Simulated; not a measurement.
# CH6Si (singlet): HSE06, B2PLYP, RKS PBE0 over a scan of the distance C1–H5 along a hydrogen transfer, cc-pVDZ, part 3 of 3

Gaussian basis; cc-pVDZ, all electrons in the functionals, frozen cores in the correlation of double hybrids and RPA. Earlier steps stand in the parts before.

## Step 25: RKS PBE0, 1.306 Å

The input, in.yaml:

```yaml
crystal:
  periodic: [false, false, false]
  atoms:
    - {symbol: C, position_ang: [-1.929122, 0.038195, -0.000001]}
    - {symbol: H, position_ang: [-2.292328, 1.065495, 0.000000]}
    - {symbol: H, position_ang: [-2.292328, -0.475456, 0.889668]}
    - {symbol: H, position_ang: [-2.292327, -0.475456, -0.889669]}
    - {symbol: H, position_ang: [-0.623122, 0.038195, 0.000000]}
    - {symbol: Si, position_ang: [0.979878, 0.038195, 0.000000]}
    - {symbol: H, position_ang: [1.592058, -0.836090, 1.090013]}
    - {symbol: H, position_ang: [1.592059, -0.836089, -1.090012]}
basis:
  gaussian: {orbitals: cc-pVDZ}
hamiltonian: {xc: {name: PBE0}}
```

Launch:

```console
$ dft run in.yaml --threads 1 --pin off --events-out ev --progress --plain --max-ram 2393MiB
```

The log of the run (excerpt; [...] marks lines left out):

```text
Functional definition: PBE0
  name "PBE0"
  cite "Adamo & Barone, J. Chem. Phys. 110, 6158 (1999) doi:10.1063/1.478522"
  cite "Perdew, Burke & Ernzerhof, Phys. Rev. Lett. 77, 3865 (1996) doi:10.1103/PhysRevLett.77.3865"
  parent pbe
[...]
572 factors; integrals over basis functions are off by at most 1.3e-3 eV
[...]
mean field -9004.22859715 eV, -330.8992976597 hartree, gradient 2.7e-5 eV, S^2 0.000000; 0 other end points of the search recorded, 0 dependent functions left out
reference -9004.22862360 eV, -330.8992986320 hartree; 13, 13 occupied and 49, 49 virtual orbitals, 572 factors
Total energy: -9004.22862360 eV, -330.8992986320 hartree
```

Wall time 1.3 s (1 thread of Intel Xeon Platinum 8259CL at 2.50GHz, shared host).

From 1.090 Å: +49.8 kJ/mol.

## Step 26: RKS PBE0, 1.361 Å

The input, in.yaml:

```yaml
crystal:
  periodic: [false, false, false]
  atoms:
    - {symbol: C, position_ang: [-1.930323, 0.038195, -0.000001]}
    - {symbol: H, position_ang: [-2.293529, 1.065495, 0.000000]}
    - {symbol: H, position_ang: [-2.293529, -0.475456, 0.889668]}
    - {symbol: H, position_ang: [-2.293529, -0.475456, -0.889669]}
    - {symbol: H, position_ang: [-0.569323, 0.038195, 0.000000]}
    - {symbol: Si, position_ang: [0.978677, 0.038195, 0.000000]}
    - {symbol: H, position_ang: [1.590857, -0.836090, 1.090013]}
    - {symbol: H, position_ang: [1.590857, -0.836089, -1.090012]}
basis:
  gaussian: {orbitals: cc-pVDZ}
hamiltonian: {xc: {name: PBE0}}
```

Launched as before.

The log of the run (excerpt; [...] marks lines left out):

```text
Functional definition: PBE0
  name "PBE0"
  cite "Adamo & Barone, J. Chem. Phys. 110, 6158 (1999) doi:10.1063/1.478522"
  cite "Perdew, Burke & Ernzerhof, Phys. Rev. Lett. 77, 3865 (1996) doi:10.1103/PhysRevLett.77.3865"
  parent pbe
[...]
574 factors; integrals over basis functions are off by at most 1.2e-3 eV
[...]
mean field -9003.98644278 eV, -330.8903986510 hartree, gradient 2.5e-5 eV, S^2 0.000000; 0 other end points of the search recorded, 0 dependent functions left out
reference -9003.98646921 eV, -330.8903996224 hartree; 13, 13 occupied and 49, 49 virtual orbitals, 574 factors
Total energy: -9003.98646921 eV, -330.8903996224 hartree
```

It took 1.7 s on 1 thread of Intel Xeon Platinum 8259CL at 2.50GHz, shared host.

From 1.090 Å: +73.1 kJ/mol.

## Step 27: RKS PBE0, 1.415 Å

The input, in.yaml:

```yaml
crystal:
  periodic: [false, false, false]
  atoms:
    - {symbol: C, position_ang: [-1.931503, 0.038195, -0.000001]}
    - {symbol: H, position_ang: [-2.294709, 1.065495, 0.000000]}
    - {symbol: H, position_ang: [-2.294709, -0.475456, 0.889668]}
    - {symbol: H, position_ang: [-2.294708, -0.475456, -0.889669]}
    - {symbol: H, position_ang: [-0.516503, 0.038195, 0.000000]}
    - {symbol: Si, position_ang: [0.977497, 0.038195, 0.000000]}
    - {symbol: H, position_ang: [1.589677, -0.836090, 1.090013]}
    - {symbol: H, position_ang: [1.589678, -0.836089, -1.090012]}
basis:
  gaussian: {orbitals: cc-pVDZ}
hamiltonian: {xc: {name: PBE0}}
```

Same command.

The log of the run (excerpt; [...] marks lines left out):

```text
Functional definition: PBE0
  name "PBE0"
  cite "Adamo & Barone, J. Chem. Phys. 110, 6158 (1999) doi:10.1063/1.478522"
  cite "Perdew, Burke & Ernzerhof, Phys. Rev. Lett. 77, 3865 (1996) doi:10.1103/PhysRevLett.77.3865"
  parent pbe
[...]
574 factors; integrals over basis functions are off by at most 1.2e-3 eV
[...]
mean field -9003.71711087 eV, -330.8805008857 hartree, gradient 2.6e-5 eV, S^2 0.000000; 0 other end points of the search recorded, 0 dependent functions left out
reference -9003.71713728 eV, -330.8805018563 hartree; 13, 13 occupied and 49, 49 virtual orbitals, 574 factors
Total energy: -9003.71713728 eV, -330.8805018563 hartree
```

Run time: 2.4 s. Hardware: 1 thread of Intel Xeon Platinum 8259CL at 2.50GHz, shared host.

From 1.090 Å: +99.1 kJ/mol.

## Step 28: RKS PBE0, 1.469 Å

The input, in.yaml:

```yaml
crystal:
  periodic: [false, false, false]
  atoms:
    - {symbol: C, position_ang: [-1.932682, 0.038195, -0.000001]}
    - {symbol: H, position_ang: [-2.295888, 1.065495, 0.000000]}
    - {symbol: H, position_ang: [-2.295888, -0.475456, 0.889668]}
    - {symbol: H, position_ang: [-2.295888, -0.475456, -0.889669]}
    - {symbol: H, position_ang: [-0.463682, 0.038195, 0.000000]}
    - {symbol: Si, position_ang: [0.976318, 0.038195, 0.000000]}
    - {symbol: H, position_ang: [1.588498, -0.836090, 1.090013]}
    - {symbol: H, position_ang: [1.588498, -0.836089, -1.090012]}
basis:
  gaussian: {orbitals: cc-pVDZ}
hamiltonian: {xc: {name: PBE0}}
```

Launched as before.

The log of the run (excerpt; [...] marks lines left out):

```text
Functional definition: PBE0
  name "PBE0"
  cite "Adamo & Barone, J. Chem. Phys. 110, 6158 (1999) doi:10.1063/1.478522"
  cite "Perdew, Burke & Ernzerhof, Phys. Rev. Lett. 77, 3865 (1996) doi:10.1103/PhysRevLett.77.3865"
  parent pbe
[...]
574 factors; integrals over basis functions are off by at most 1.2e-3 eV
[...]
mean field -9003.41322035 eV, -330.8693331154 hartree, gradient 1.7e-5 eV, S^2 0.000000; 0 other end points of the search recorded, 0 dependent functions left out
reference -9003.41324674 eV, -330.8693340851 hartree; 13, 13 occupied and 49, 49 virtual orbitals, 574 factors
Total energy: -9003.41324674 eV, -330.8693340851 hartree
```

Wall time 1.8 s (1 thread of Intel Xeon Platinum 8259CL at 2.50GHz, shared host).

From 1.090 Å: +128.4 kJ/mol.

## Step 29: Against the wave-function levels

No level is safe as a reference over these points; UCCSD(T) serves as a yardstick only. It comes from earlier runs at the same points. Energies in kJ/mol, counted from 1.090 Å; blanks weren't run or aren't comparable.

```
   level  1.013 Å  1.090 Å  1.144 Å  1.198 Å  1.252 Å  1.306 Å  1.361 Å  1.415 Å  1.469 Å
UCCSD(T)     11.0      0.0      4.8     16.6     35.5     56.9     81.7    108.2    135.8
   HSE06     12.7      0.0      3.4     13.9     29.6     49.1     72.0     96.1    121.6
  B2PLYP     10.9      0.0      4.7     16.3     34.0     57.1     82.9    109.0    135.2
RKS PBE0     12.6      0.0      3.6     14.2     30.0     49.8     73.1     99.1    128.4
```

Largest miss and mean time a point (UCCSD(T) took 16 s a point; shared hosts):

```
   level  largest miss (kJ/mol)    where  time a point
   HSE06                  -14.2  1.469 Å         6.4 s
  B2PLYP                   -1.5  1.252 Å         7.9 s
RKS PBE0                   -9.1  1.415 Å         1.8 s
```

## Step 30: Results

The summary covers parts 1 to 3.

```
                  quantity                   value
span of the UCCSD(T) curve            135.8 kJ/mol
       largest miss, HSE06  -14.2 kJ/mol (1.469 Å)
      largest miss, B2PLYP   -1.5 kJ/mol (1.252 Å)
    largest miss, RKS PBE0   -9.1 kJ/mol (1.415 Å)
```

What this shows: Of the functionals, B2PLYP keep the smallest largest miss at the points compared (at most 1.5 kJ/mol) and HSE06 strays most (14.2 kJ/mol, at 1.469 Å). HSE06, B2PLYP clearly break the spin symmetry at some points (⟨S²⟩ up to 0.60 above the pure value), so energy there is bought with a mixed spin. Functionals and the yardstick converge differently with the basis, so part of each miss in cc-pVDZ is the basis. The yardstick itself may be off where one determinant is a poor start.
